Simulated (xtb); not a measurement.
xtb input (GFN2-xTB):

```bash
xtb mol.xyz --gfn 2 --sp --chrg -1 --uhf 0
```
mol.xyz:
```
5

C      0.05100638    -0.58378700    -0.01181402
C      0.04460873     0.71726049     0.01788006
H     -0.87346485    -1.16381706    -0.05413951
H      0.97198321    -1.16021184     0.00382948
H     -0.67220906     1.52318793     0.01391380
```

Output:

```
           -------------------------------------------------
          |                Calculation Setup                |
           -------------------------------------------------

           -------------------------------------------------
          |                 G F N 2 - x T B                 |
           -------------------------------------------------

        Reference                      10.1021/acs.jctc.8b01176
      * Hamiltonian:
        H0-scaling (s, p, d)           1.850000    2.230000    2.230000
        zeta-weighting                 0.500000
      * Dispersion:
        s8                             2.700000
        a1                             0.520000
        a2                             5.000000
        s9                             5.000000
      * Repulsion:
        kExp                           1.500000    1.000000
        rExp                           1.000000
      * Coulomb:
        alpha                          2.000000
        third order                    shell-resolved
        anisotropic                    true
        a3                             3.000000
        a5                             4.000000
        cn-shift                       1.200000
        cn-exp                         4.000000
        max-rad                        5.000000

          ...................................................
          :                      SETUP                      :
          :.................................................:
          :  # basis functions                  11          :
          :  # atomic orbitals                  11          :
          :  # shells                            7          :
          :  # electrons                        12          :
          :  max. iterations                   250          :
          :  Hamiltonian                  GFN2-xTB          :
          :  restarted?                      false          :
          :  GBSA solvation                  false          :
          :  PC potential                    false          :
          :  electronic temp.          300.0000000     K    :
          :  accuracy                    1.0000000          :
          :  -> integral cutoff          0.2500000E+02      :
          :  -> integral neglect         0.1000000E-07      :
          :  -> SCF convergence          0.1000000E-05 Eh   :
          :  -> wf. convergence          0.1000000E-03 e    :
          :  Broyden damping             0.4000000          :
          :  net charge                         -1          :
          :  unpaired electrons                  0          :
          ...................................................

 iter      E             dE          RMSdq      gap      omega  full diag
   1     -5.8767891 -0.587679E+01  0.668E+00    3.67       0.0  T
   2     -5.9088187 -0.320296E-01  0.456E+00    2.95       1.0  T
   3     -5.9191675 -0.103489E-01  0.229E+00    3.27       1.0  T
   4     -5.9228366 -0.366910E-02  0.498E-01    3.08       1.0  T
   5     -5.9230266 -0.189913E-03  0.702E-02    3.11       1.0  T
   6     -5.9230221  0.446133E-05  0.485E-02    3.10       1.0  T
   7     -5.9230295 -0.743064E-05  0.299E-03    3.11      15.0  T
   8     -5.9230295  0.211476E-07  0.276E-03    3.11      16.2  T
   9     -5.9230295 -0.215696E-07  0.197E-04    3.11     226.5  T
  10     -5.9230295 -0.831104E-10  0.176E-05    3.11    2544.5  T

   *** convergence criteria satisfied after 10 iterations ***

         #    Occupation            Energy/Eh            Energy/eV
      -------------------------------------------------------------
         1        2.0000           -0.2918245              -7.9410
         2        2.0000           -0.2333292              -6.3492
         3        2.0000           -0.2050180              -5.5788
         4        2.0000           -0.1624341              -4.4201
         5        2.0000           -0.0809828              -2.2037
         6        2.0000            0.0218357               0.5942 (HOMO)
         7                          0.1359562               3.6996 (LUMO)
         8                          0.3893201              10.5939
         9                          0.4707865              12.8108
        10                          0.6272387              17.0680
        11                          1.0281992              27.9787
      -------------------------------------------------------------
                  HL-Gap            0.1141205 Eh            3.1054 eV
             Fermi-level            0.0788959 Eh            2.1469 eV

 SCC (total)                   0 d,  0 h,  0 min,  0.009 sec
 SCC setup                      ...        0 min,  0.000 sec (  1.117%)
 Dispersion                     ...        0 min,  0.000 sec (  0.385%)
 classical contributions        ...        0 min,  0.000 sec (  0.180%)
 integral evaluation            ...        0 min,  0.000 sec (  2.862%)
 iterations                     ...        0 min,  0.001 sec ( 16.601%)
 molecular gradient             ...        0 min,  0.005 sec ( 53.526%)
 printout                       ...        0 min,  0.002 sec ( 25.054%)

         :::::::::::::::::::::::::::::::::::::::::::::::::::::
         ::                     SUMMARY                     ::
         :::::::::::::::::::::::::::::::::::::::::::::::::::::
         :: total energy              -5.811905566644 Eh    ::
         :: gradient norm              0.102563447951 Eh/a0 ::
         :: HOMO-LUMO gap              3.105376594019 eV    ::
         ::.................................................::
         :: SCC energy                -5.923029522223 Eh    ::
         :: -> isotropic ES            0.161363141895 Eh    ::
         :: -> anisotropic ES          0.010624735632 Eh    ::
         :: -> anisotropic XC          0.004363360249 Eh    ::
         :: -> dispersion             -0.002184362788 Eh    ::
         :: repulsion energy           0.111123955580 Eh    ::
         :: add. restraining           0.000000000000 Eh    ::
         :: total charge              -1.000000000000 e     ::
         :::::::::::::::::::::::::::::::::::::::::::::::::::::

           -------------------------------------------------
          |                Property Printout                |
           -------------------------------------------------

    * Orbital Energies and Occupations

         #    Occupation            Energy/Eh            Energy/eV
      -------------------------------------------------------------
         1        2.0000           -0.2918245              -7.9410
         2        2.0000           -0.2333292              -6.3492
         3        2.0000           -0.2050180              -5.5788
         4        2.0000           -0.1624341              -4.4201
         5        2.0000           -0.0809828              -2.2037
         6        2.0000            0.0218357               0.5942 (HOMO)
         7                          0.1359562               3.6996 (LUMO)
         8                          0.3893201              10.5939
         9                          0.4707865              12.8108
        10                          0.6272387              17.0680
        11                          1.0281992              27.9787
      -------------------------------------------------------------
                  HL-Gap            0.1141205 Eh            3.1054 eV
             Fermi-level            0.0788959 Eh            2.1469 eV

     #   Z          covCN         q      C6AA      α(0)
     1   6 C        2.830    -0.106    30.654     9.073
     2   6 C        1.907    -0.397    44.053    10.719
     3   1 H        0.924    -0.187     9.855     4.909
     4   1 H        0.925    -0.139     7.132     4.176
     5   1 H        0.926    -0.172     8.902     4.666
Note: The following floating-point exceptions are signalling: IEEE_DENORMAL
normal termination of xtb

 Mol. C6AA /au·bohr⁶  :        439.421537
 Mol. C8AA /au·bohr⁸  :       9220.272771
 Mol. α(0) /au        :         33.543317

Wiberg/Mayer (AO) data.
largest (>0.10) Wiberg bond orders for each atom

 ---------------------------------------------------------------------------
     #   Z sym  total        # sym  WBO       # sym  WBO       # sym  WBO
 ---------------------------------------------------------------------------
     1   6 C    3.879 --     2 C    2.010     4 H    0.954     3 H    0.912
     2   6 C    3.021 --     1 C    2.010     5 H    0.951
     3   1 H    0.965 --     1 C    0.912
     4   1 H    0.981 --     1 C    0.954
     5   1 H    0.970 --     2 C    0.951
 ---------------------------------------------------------------------------

Topologies differ in total number of bonds
Writing topology from bond orders to xtbtopo.mol

molecular dipole:
                 x           y           z       tot (Debye)
 q only:        0.228      -0.202       0.003
   full:       -0.260      -0.508      -0.020       1.452
molecular quadrupole (traceless):
                xx          xy          yy          xz          yz          zz
 q only:        0.670       0.712      -3.222      -0.043      -0.110       2.552
  q+dip:        0.642      -1.094      -1.888      -0.044      -0.106       1.246
   full:        0.372      -1.093      -2.571      -0.083      -0.144       2.199

           -------------------------------------------------
          | TOTAL ENERGY               -5.811905566644 Eh   |
          | GRADIENT NORM               0.102563447951 Eh/α |
          | HOMO-LUMO GAP               3.105376594019 eV   |
           -------------------------------------------------

------------------------------------------------------------------------
------------------------------------------------------------------------
 total:
 SCF:
```

This state (charge -1, singlet) is run at the relaxed geometry of the species with charge 0 and multiplicity 2.
